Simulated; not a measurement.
MgS (rock salt): measured values beside static-lattice DFT from the program (plane waves, PAW), each functional on its own relaxed cell.

Basis and source of the measured values:
- a, V, B₀: static lattice; 0 K; corrected for zero-point motion; as given in Tamar Goldzak, Xiao Wang, Hong-Zhou Ye et al., The Journal of Chemical Physics (2022), arXiv:2208.04865
- ω_TO: temperature not stated; as given in Artem Chmeruk, Maribel Núñez-Valdez, Applied Physics A (2023), arXiv:2212.11645
- ΔH_f: room temperature; 298 K; as given in Yubo Zhang, Daniil A. Kitchaev, Julia Yang et al., npj Computational Materials (2018), doi:10.1038/s41524-018-0065-z

```tsv
quantity	measured	HSE06	LDA	PBE	r²SCAN
a (Å)	5.188	5.194	5.129	5.230	5.203
V (Å³/atom)	17.45	17.52	16.87	17.88	17.61
B₀ (GPa)	81.0	80.0	83.2	73.9	79.8
ω_TO (cm⁻¹)	240	–	252	224	237
ΔH_f (eV/atom)	-1.79	–	-1.54	-1.44	-1.68
```

Errors where the measurement is reduced to the static lattice: a: HSE06 0.1 %, LDA -1.1 %, PBE 0.8 %, r²SCAN 0.3 %; V: HSE06 0.4 %, LDA -3.4 %, PBE 2.4 %, r²SCAN 0.9 %; B₀: HSE06 -1.2 %, LDA 2.7 %, PBE -8.7 %, r²SCAN -1.5 %.

Where the basis is not the static lattice, differences also hold thermal and zero-point effects, which the calculations leave out.

All cells were relaxed under the symmetry of their starts (and spin orders); stability against distortions was not tested throughout.

Potentials: the later of the program's two PAW sets.

The program is a plane-wave DFT code.

Formation energies count from the lowest solids of the elements computed at the same level, not from gases.
